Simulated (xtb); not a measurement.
xtb input (GFN-FF):

```bash
xtb mol.xyz --gfnff --opt tight --chrg 0 --uhf 1
```
mol.xyz:
```
8

C      1.04927885    -0.58527834     0.04637878
C     -0.00995392     0.50709806     0.03465196
O     -1.29849738     0.08458737    -0.10215282
H      0.03307897     1.12810814     0.95086167
H      0.17606814     1.24831543    -0.76718230
H      2.04743003    -0.15600391     0.15948807
H      0.87458400    -1.27550716     0.87275301
H      1.02086827    -1.15252975    -0.88488227
```

Output:

```
-----------------------------------------------------------
     |                   =====================                   |
     |                           x T B                           |
     |                   =====================                   |
     |                         S. Grimme                         |
     |          Mulliken Center for Theoretical Chemistry        |
     |                    University of Bonn                     |
      -----------------------------------------------------------

   xtb is free software: you can redistribute it and/or modify it under
   the terms of the GNU Lesser General Public License as published by
   the Free Software Foundation, either version 3 of the License, or
   (at your option) any later version.

   xtb is distributed in the hope that it will be useful,
   but WITHOUT ANY WARRANTY; without even the implied warranty of
   MERCHANTABILITY or FITNESS FOR A PARTICULAR PURPOSE.  See the
   GNU Lesser General Public License for more details.

   Cite this work as:
   * C. Bannwarth, E. Caldeweyher, S. Ehlert, A. Hansen, P. Pracht,
     J. Seibert, S. Spicher, S. Grimme, WIREs Comput. Mol. Sci., 2020, 11,
     e01493. DOI: 10.1002/wcms.1493

   for GFN2-xTB:
   * C. Bannwarth, S. Ehlert and S. Grimme., J. Chem. Theory Comput., 2019,
     15, 1652-1671. DOI: 10.1021/acs.jctc.8b01176
   for GFN1-xTB:
   * S. Grimme, C. Bannwarth, P. Shushkov, J. Chem. Theory Comput., 2017,
     13, 1989-2009. DOI: 10.1021/acs.jctc.7b00118
   for GFN0-xTB:
   * P. Pracht, E. Caldeweyher, S. Ehlert, S. Grimme, ChemRxiv, 2019, preprint.
     DOI: 10.26434/chemrxiv.8326202.v1
   for GFN-FF:
   * S. Spicher and S. Grimme, Angew. Chem. Int. Ed., 2020, 59, 15665-15673.
     DOI: 10.1002/anie.202004239

   for ALPB and GBSA implicit solvation:
   * S. Ehlert, M. Stahn, S. Spicher, S. Grimme, J. Chem. Theory Comput.,
     2021, 17, 4250-4261. DOI: 10.1021/acs.jctc.1c00471

   for ddCOSMO and CPCM-X implicit solvation:
   * M. Stahn, S. Ehlert, S. Grimme, J. Phys. Chem. A,
     2023, XX, XXXX-XXXX. DOI: 10.1021/acs.jpca.3c04382

   for DFT-D4:
   * E. Caldeweyher, C. Bannwarth and S. Grimme, J. Chem. Phys., 2017,
     147, 034112. DOI: 10.1063/1.4993215
   * E. Caldeweyher, S. Ehlert, A. Hansen, H. Neugebauer, S. Spicher,
     C. Bannwarth and S. Grimme, J. Chem. Phys., 2019, 150, 154122.
     DOI: 10.1063/1.5090222
   * E. Caldeweyher, J.-M. Mewes, S. Ehlert and S. Grimme, Phys. Chem. Chem. Phys.
     2020, 22, 8499-8512. DOI: 10.1039/D0CP00502A

   for sTDA-xTB:
   * S. Grimme and C. Bannwarth, J. Chem. Phys., 2016, 145, 054103.
     DOI: 10.1063/1.4959605

   in the mass-spec context:
   * V. Asgeirsson, C. Bauer and S. Grimme, Chem. Sci., 2017, 8, 4879.
[...]
 coordinate transformation      ...        0 min,  0.000 sec (  2.360%)
 single point calculation       ...        0 min,  0.000 sec ( 24.241%)
 optimization log               ...        0 min,  0.000 sec ( 14.137%)
 hessian update                 ...        0 min,  0.000 sec (  1.778%)
 rational function              ...        0 min,  0.000 sec ( 16.490%)

================
 final structure:
================
8
 xtb: 6.7.1 (edcfbbe)
C            1.04335010670942       -0.56935638047479        0.04699936606126
C           -0.01075820556897        0.52851388111764        0.03608343203080
O           -1.22708847896478        0.07016792467716       -0.09721850194332
H            0.01505341336285        1.11444174697511        0.96665894177902
H            0.16104551507966        1.23717353237458       -0.78746587627168
H            2.05365991739451       -0.17336378711620        0.15879194088953
H            0.85626277764640       -1.26537147517229        0.86455099997055
H            1.00133191434091       -1.14341560238120       -0.87848420251615

 Bond Distances (Angstroems)
 ---------------------------
C1-C2=1.5220         C1-H6=1.0909         C1-H7=1.0899         C1-H8=1.0899         C2-C1=1.5220         C2-O3=1.3066
C2-H4=1.1000         C2-H5=1.1000         O3-C2=1.3066         H4-C2=1.1000         H5-C2=1.1000         H6-C1=1.0909
H7-C1=1.0899         H8-C1=1.0899
 C  H  Rav=1.0941 sigma=0.0048  Rmin=1.0899  Rmax=1.1000     5
 C  C  Rav=1.5220 sigma=0.0000  Rmin=1.5220  Rmax=1.5220     1
 O  C  Rav=1.3066 sigma=0.0000  Rmin=1.3066  Rmax=1.3066     1

 selected bond angles (degree)
 --------------------
H6-C1-C2=112.35                H7-C1-C2=110.31                H7-C1-H6=108.30                H8-C1-C2=110.31
H8-C1-H6=108.30                H8-C1-H7=107.10                O3-C2-C1=113.10                H4-C2-C1=111.22
H4-C2-O3=107.16                H5-C2-C1=111.22                H5-C2-O3=107.16                H5-C2-H4=106.65

 selected dihedral angles (degree)
 ---------------------------------
O3-C2-C1-H6=180.00            O3-C2-C1-H7=300.94            O3-C2-C1-H8= 59.06            H4-C2-C1-H6=300.64
H4-C2-C1-H7= 61.58            H4-C2-C1-H8=179.70            H5-C2-C1-H6= 59.36            H5-C2-C1-H7=180.30
H5-C2-C1-H8=298.42
           -------------------------------------------------
          |                Final Singlepoint                |
           -------------------------------------------------
         :::::::::::::::::::::::::::::::::::::::::::::::::::::
         ::                     SUMMARY                     ::
         :::::::::::::::::::::::::::::::::::::::::::::::::::::
         :: total energy              -1.109200829681 Eh    ::
         :: gradient norm              0.000140180147 Eh/a0 ::
         ::.................................................::
         :: bond energy               -1.099515315247 Eh    ::
         :: angle energy               0.000979319240 Eh    ::
         :: torsion energy             0.000002516509 Eh    ::
         :: repulsion energy           0.059072386849 Eh    ::
         :: electrostat energy        -0.067469580983 Eh    ::
         :: dispersion energy         -0.002134245990 Eh    ::
         :: HB energy                  0.000000000000 Eh    ::
         :: XB energy                  0.000000000000 Eh    ::
         :: bonded atm energy         -0.000135910058 Eh    ::
         :: external energy            0.000000000000 Eh    ::
         :: add. restraining           0.000000000000 Eh    ::
         :: total charge              -0.000000000000 e     ::
         :::::::::::::::::::::::::::::::::::::::::::::::::::::

           -------------------------------------------------
          |                Property Printout                |
           -------------------------------------------------

molecular dipole:
                 x           y           z       tot (Debye)
 q only:        1.403       0.068       0.122       3.583
           -------------------------------------------------
          |                Geometry Summary                 |
           -------------------------------------------------

      molecular mass/u    :       45.0605805
   center of mass at/Å    :       -0.0690334       0.0088710      -0.0051248
  moments of inertia/u·Å² :        0.1267715E+02   0.4981641E+02   0.5625700E+02
rotational constants/cm⁻¹ :        0.1329765E+01   0.3383952E+00   0.2996540E+00

 * 6 selected distances

     #   Z          #   Z                                           value/Å
     1   6 C        2   6 C                                       1.5220325 (max)
     2   6 C        4   1 H                                       1.0999767
     2   6 C        5   1 H                                       1.0999767
     1   6 C        6   1 H                                       1.0908867
     1   6 C        7   1 H                                       1.0898759
     1   6 C        8   1 H                                       1.0898759 (min)

 * 2 distinct bonds (by element types)
Note: The following floating-point exceptions are signalling: IEEE_UNDERFLOW_FLAG IEEE_DENORMAL
normal termination of xtb

   Z      Z             #   av. dist./Å        max./Å        min./Å
   1 H    6 C           5     1.0941184     1.0999767     1.0898759
   6 C    6 C           1     1.5220325     1.5220325     1.5220325

optimized geometry written to: xtbopt.xyz

           -------------------------------------------------
          | TOTAL ENERGY               -1.109200829681 Eh   |
          | GRADIENT NORM               0.000140180147 Eh/α |
           -------------------------------------------------
########################################################################
[WARNING] Runtime exception occurred
-1- gfnff_setup: Could not read topology file.
########################################################################

------------------------------------------------------------------------
------------------------------------------------------------------------
 total:
 SCF:
 ANC optimizer:
```
